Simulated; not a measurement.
# Al2O+ (quartet): one geometry, many settings, part 2 of 2

Gaussian basis; the settings change from run to run. Earlier steps stand in the parts before.

### Step 4. BCCD on ROHF/def2-SVP

Contents of in.yaml:

```yaml
crystal:
  periodic: [false, false, false]
  atoms:
    - {symbol: Al, position_ang: [0.000000, 0.000000, 1.699100]}
    - {symbol: O, position_ang: [0.000000, 0.000000, 0.000000]}
    - {symbol: Al, position_ang: [0.000000, 0.000000, -1.699100]}
basis:
  gaussian: {orbitals: def2-SVP}
total_charge: 1
magnetization: {spin_polarized: false, initial_magnetization: 3}
correlation: {method: bccd, electrons: valence}
accuracy: high
scf: {lower_state_search: off}
```

Command:

```
dft run in.yaml --threads 1 --pin off --events-out ev --progress --plain --max-ram 2393MiB
```

The log of the run:

```text
Functional definition: HF
  name "HF"
  cite "Fock, Z. Phys. 61, 126 (1930) doi:10.1007/BF01340294"
  parent pbe
  exchange = exact_x
  correlation = 0
these checks for a lower state are left out or cut short: stability, starts, cluster_reference, orbital_swaps, neighbouring_geometries, increment
857 factors; integrals over basis functions are off by at most 3.7e-9 eV
mean field evaluation 1: about -15176.7856 eV, gradient 7.3e1 eV
mean field evaluation 2: about -15176.7907 eV, gradient 7.3e1 eV
mean field evaluation 4: about -15187.5895 eV, gradient 2.3e1 eV
mean field evaluation 8: about -15189.0619 eV, gradient 2.6e-1 eV
mean field evaluation 16: about -15189.0622 eV, gradient 3.7e-5 eV
mean field -15189.77397116 eV, -558.2138974417 hartree, gradient 1.7e-8 eV, S^2 3.750000; 0 other end points of the search recorded, 0 dependent functions left out
11 core orbitals not correlated: weight in the atoms' cores, before any rotation towards them, 1.000 or more for the frozen orbitals, at most 0.000 for the correlated occupied ones
reference -15189.77397116 eV, -558.2138974417 hartree; 7, 4 occupied and 32, 35 virtual orbitals, 857 factors
second order -6.21747263 eV of doubles, -0.01746924 eV of singles
cycle   1  -6.09653244 eV  change    1.4e-1 eV  update   1.1e-1
cycle   2  -6.31870653 eV  change   -2.2e-1 eV  update   5.0e-2
cycle   3  -6.41522365 eV  change   -9.7e-2 eV  update   4.6e-2
cycle   4  -6.42848073 eV  change   -1.3e-2 eV  update   3.4e-2
cycle   5  -6.48220196 eV  change   -5.4e-2 eV  update   2.8e-2
cycle   6  -6.50681489 eV  change   -2.5e-2 eV  update   2.0e-2
cycle   7  -6.47153659 eV  change    3.5e-2 eV  update   1.4e-2
cycle   8  -6.51345753 eV  change   -4.2e-2 eV  update   5.6e-3
cycle   9  -6.49714012 eV  change    1.6e-2 eV  update   5.2e-3
cycle  10  -6.48571058 eV  change    1.1e-2 eV  update   2.2e-3
cycle  11  -6.48626494 eV  change   -5.5e-4 eV  update   3.9e-4
cycle  12  -6.48577367 eV  change    4.9e-4 eV  update   2.4e-4
cycle  13  -6.48563771 eV  change    1.4e-4 eV  update   9.7e-5
cycle  14  -6.48588385 eV  change   -2.5e-4 eV  update   7.1e-5
cycle  15  -6.48600165 eV  change   -1.2e-4 eV  update   2.7e-5
cycle  16  -6.48598338 eV  change    1.8e-5 eV  update   8.5e-6
cycle  17  -6.48598925 eV  change   -5.9e-6 eV  update   4.1e-6
cycle  18  -6.48598828 eV  change    9.7e-7 eV  update   2.0e-6
cycle  19  -6.48598788 eV  change    4.0e-7 eV  update   7.9e-7
cycle  20  -6.48598796 eV  change   -7.9e-8 eV  update   3.7e-7
cycle  21  -6.48598809 eV  change   -1.3e-7 eV  update   1.3e-7
cycle  22  -6.48598823 eV  change   -1.4e-7 eV  update   6.3e-8
cycle  23  -6.48598753 eV  change    7.1e-7 eV  update   7.7e-8
cycle  24  -6.48598757 eV  change   -4.2e-8 eV  update   3.0e-8
cycle  25  -6.48598755 eV  change    1.3e-8 eV  update   1.4e-8
cycle  26  -6.48598755 eV  change    2.1e-9 eV  update   6.6e-9
cycle  27  -6.48598755 eV  change  -3.7e-10 eV  update   3.6e-9
cycle  28  -6.48598755 eV  change    1.4e-9 eV  update   2.1e-9
cycle  29  -6.48598755 eV  change  -3.5e-10 eV  update   1.1e-9
Total energy: -15196.25995872 eV, -558.4522530878 hartree
Checks for a lower state left out: stability, starts, cluster_reference, orbital_swaps, neighbouring_geometries, increment
```

Wall time 2.9 s (1 thread of Arm Neoverse V1, shared host).

From the report: correlation -6.4860 eV; largest double amplitude 0.05.

### Step 5. CASSCF(3,5)/6-31G

Contents of in.yaml:

```yaml
crystal:
  periodic: [false, false, false]
  atoms:
    - {symbol: Al, position_ang: [0.000000, 0.000000, 1.699100]}
    - {symbol: O, position_ang: [0.000000, 0.000000, 0.000000]}
    - {symbol: Al, position_ang: [0.000000, 0.000000, -1.699100]}
basis:
  gaussian: {orbitals: 6-31G}
total_charge: 1
magnetization: {spin_polarized: false, initial_magnetization: 3}
correlation: {active_space: {window: {electrons: 3, orbitals: 5}, states: [{multiplicity: 4, weights: [1, 1]}], root: 1}}
output: {forces: true}
```

Launched as before.

The log of the run:

```text
Functional definition: HF
  name "HF"
  cite "Fock, Z. Phys. 61, 126 (1930) doi:10.1007/BF01340294"
  parent pbe
  exchange = exact_x
  correlation = 0
659 factors; integrals over basis functions are off by at most 1.3e-7 eV
mean field evaluation 1: about -15180.7827 eV, gradient 7.4e1 eV
mean field evaluation 2: about -15180.9518 eV, gradient 7.3e1 eV
mean field evaluation 4: about -15191.5723 eV, gradient 2.3e1 eV
mean field evaluation 8: about -15193.1659 eV, gradient 6.8e-1 eV
mean field evaluation 16: about -15193.1692 eV, gradient 2.7e-3 eV
mean field evaluation 32: about -15193.9381 eV, gradient 8.2e-6 eV
mean field evaluation 64: about -15185.8087 eV, gradient 3.6e1 eV
mean field evaluation 96: about -15186.1329 eV, gradient 3.3e1 eV
mean field evaluation 128: about -15193.9362 eV, gradient 2.0e-1 eV
mean field evaluation 160: about -15191.9860 eV, gradient 6.7e-1 eV
mean field evaluation 192: about -15191.9528 eV, gradient 1.6e0 eV
mean field evaluation 224: about -15193.9272 eV, gradient 8.8e-1 eV
mean field evaluation 256: about -15186.6600 eV, gradient 3.5e1 eV
mean field evaluation 288: about -15188.6421 eV, gradient 2.0e0 eV
mean field evaluation 320: about -15193.6968 eV, gradient 1.6e0 eV
mean field -15193.93806206 eV, -558.3669249595 hartree, gradient 8.2e-6 eV, S^2 3.750000; 16 other end points of the search recorded, 0 dependent functions left out
reference -15193.93806206 eV, -558.3669249595 hartree; 18, 15 occupied and 17, 20 virtual orbitals, 659 factors
state -15193.93374477 eV, -558.3667663020 hartree
state -15193.93309549 eV, -558.3667424415 hartree
the calculation of the forces begins
WARN: the results are in doubt because the forces break the atoms' symmetry
Total energy: -15193.93309549 eV, -558.3667424415 hartree
Atom 0 at     0.000000     0.000000     1.699100 Å, force    -0.000000    -0.000000     1.232665 eV/Å
Atom 1 at     0.000000     0.000000     0.000000 Å, force     0.000000     0.000000    -2.967517 eV/Å
Atom 2 at     0.000000     0.000000    -1.699100 Å, force    -0.000000    -0.000000     1.734852 eV/Å
Dipole moment:     0.000000     0.000000    -0.991127 e Å
In doubt: the forces break the atoms' symmetry
```

It took 10 s on 1 thread of Arm Neoverse V1, shared host.

From the report: 10 determinants; active occupations (of the averaged states) 1.00, 1.00, 0.50, 0.50, 0.00. The program marks this result as in doubt; its last lines say why.

### Step 6. CCSD/cc-pVDZ

Contents of in.yaml:

```yaml
crystal:
  periodic: [false, false, false]
  atoms:
    - {symbol: Al, position_ang: [0.000000, 0.000000, 1.699100]}
    - {symbol: O, position_ang: [0.000000, 0.000000, 0.000000]}
    - {symbol: Al, position_ang: [0.000000, 0.000000, -1.699100]}
basis:
  gaussian: {orbitals: cc-pVDZ}
total_charge: 1
magnetization: {spin_polarized: true, initial_magnetization: 3}
hamiltonian: {xc: {name: B3LYP}}
correlation: {method: ccsd, electrons: outside_noble_gas}
accuracy: high
output: {forces: true}
```

The command is unchanged.

The log of the run:

```text
Functional definition: B3LYP
  name "B3LYP"
  cite "Stephens, Devlin, Chabalowski & Frisch, J. Phys. Chem. 98, 11623 (1994) doi:10.1021/j100096a001"
  cite "Becke, Phys. Rev. A 38, 3098 (1988) doi:10.1103/PhysRevA.38.3098"
  cite "Lee, Yang & Parr, Phys. Rev. B 37, 785 (1988) doi:10.1103/PhysRevB.37.785"
  cite "Vosko, Wilk & Nusair, Can. J. Phys. 58, 1200 (1980) doi:10.1139/p80-159"
  parameter a0 = 0.2
  parameter ax = 0.72
  parameter ac = 0.81
  exchange = (1 - a0 - ax)*slater_x + ax*b88_x + a0*exact_x
  correlation = (1 - ac)*vwn_rpa_c + ac*lyp_c
989 factors; integrals over basis functions are off by at most 3.4e-9 eV
mean field evaluation 1: about -15207.0242 eV, gradient 7.9e1 eV
mean field evaluation 2: about -15207.0957 eV, gradient 7.8e1 eV
mean field evaluation 4: about -15223.9508 eV, gradient 3.9e1 eV
mean field evaluation 8: about -15231.7518 eV, gradient 1.7e0 eV
mean field evaluation 16: about -15231.8301 eV, gradient 2.1e-4 eV
mean field evaluation 32: about -15207.0242 eV, gradient 7.9e1 eV
mean field evaluation 64: about -15231.7541 eV, gradient 3.5e0 eV
mean field evaluation 96: about -15231.8300 eV, gradient 6.0e-2 eV
mean field evaluation 128: about -15231.8330 eV, gradient 5.8e-2 eV
mean field -15232.46709465 eV, -559.7828407914 hartree, gradient 1.6e-8 eV, S^2 3.755137; 8 other end points of the search recorded, 0 dependent functions left out
11 core orbitals not correlated: weight in the atoms' cores, before any rotation towards them, 1.000 or more for the frozen orbitals, at most 0.000 for the correlated occupied ones
reference -15195.15832676 eV, -558.4117688601 hartree; 7, 4 occupied and 32, 35 virtual orbitals, 989 factors
second order -6.84970837 eV of doubles, -0.28334119 eV of singles
cycle   1  -6.60991154 eV  change    8.9e-2 eV  update   8.1e-2
cycle   2  -6.82156697 eV  change   -2.1e-1 eV  update   2.8e-2
cycle   3  -6.90268124 eV  change   -8.1e-2 eV  update   1.5e-2
cycle   4  -6.89977741 eV  change    2.9e-3 eV  update   4.0e-3
cycle   5  -6.90018582 eV  change   -4.1e-4 eV  update   1.6e-3
cycle   6  -6.90014296 eV  change    4.3e-5 eV  update   5.0e-4
cycle   7  -6.90011859 eV  change    2.4e-5 eV  update   2.0e-4
cycle   8  -6.90013652 eV  change   -1.8e-5 eV  update   8.9e-5
cycle   9  -6.90012461 eV  change    1.2e-5 eV  update   3.5e-5
cycle  10  -6.90013894 eV  change   -1.4e-5 eV  update   1.1e-5
cycle  11  -6.90013963 eV  change   -6.9e-7 eV  update   3.8e-6
cycle  12  -6.90013940 eV  change    2.3e-7 eV  update   1.5e-6
cycle  13  -6.90013879 eV  change    6.1e-7 eV  update   5.8e-7
cycle  14  -6.90013830 eV  change    4.9e-7 eV  update   2.0e-7
cycle  15  -6.90013837 eV  change   -7.3e-8 eV  update   7.9e-8
cycle  16  -6.90013845 eV  change   -7.5e-8 eV  update   3.4e-8
cycle  17  -6.90013845 eV  change  -8.5e-10 eV  update   2.2e-8
cycle  18  -6.90013805 eV  change    4.0e-7 eV  update   7.0e-8
cycle  19  -6.90013807 eV  change   -1.9e-8 eV  update   2.6e-8
cycle  20  -6.90013803 eV  change    3.3e-8 eV  update   1.0e-8
cycle  21  -6.90013803 eV  change    3.4e-9 eV  update   4.8e-9
cycle  22  -6.90013803 eV  change   5.1e-10 eV  update   1.8e-9
cycle  23  -6.90013803 eV  change   5.6e-10 eV  update  6.3e-10
WARN: these amplitudes may be one of several solutions (largest doubles amplitude 0.06, level shift 2.35 eV)
the calculation of the forces begins
mean field evaluation 160: about -15195.1583 eV, gradient 1.0e1 eV
Total energy: -15202.05846479 eV, -558.6653442555 hartree
Atom 0 at     0.000000     0.000000     1.699100 Å, force     0.000000     0.000000     0.559556 eV/Å
Atom 1 at     0.000000     0.000000     0.000000 Å, force     0.000000     0.000000    -0.000000 eV/Å
Atom 2 at     0.000000     0.000000    -1.699100 Å, force    -0.000000     0.000000    -0.559556 eV/Å
Dipole moment:     0.000000    -0.000000    -0.000000 e Å
```

Run time: 41 s. Hardware: 1 thread of Arm Neoverse V1, shared host.

From the report: ⟨S²⟩ of the determinant 3.755 (pure quartet: 3.75); correlation -6.9001 eV; T1 0.018; largest double amplitude 0.06. The orbitals are Kohn-Sham ones, so correlation energy and T1 don't compare with those on Hartree-Fock orbitals. The report flags that the cluster equations may have other roots.

### Step 7. All runs side by side

 † marks a result that the program doubts.

```
                                             level         correlated  functions  energy (eV)   time
                          CCSD(T) on ROHF/STO-3G †                all         23  -15013.5560    5 s
            BCCD on ROHF/6-31G* (relativity set) †  outside noble gas         53  -15224.1578    8 s
                             BCCD on ROHF/def2-SVP            valence         50  -15196.2600  2.9 s
CASSCF(3,5)/6-31G (excited root 1 of an average) †                            35  -15193.9331   10 s
                CCSD/cc-pVDZ (on B3LYP orbitals) †  outside noble gas         50  -15202.0585   41 s
```

### Step 8. Summary of results

What follows sums up all 2 parts.

| quantity | value |
| --- | --- |
| runs | 5 |
| quickest | BCCD on ROHF/def2-SVP, 2.9 s |
| slowest | CCSD/cc-pVDZ (on B3LYP orbitals) †, 41 s |

**Reading.** Total energies in different bases, with other cores or another treatment of relativity can't be set against each other. CCSD/cc-pVDZ (on B3LYP orbitals) † took 14 times as long as BCCD on ROHF/def2-SVP; the jobs differ in more than the method.
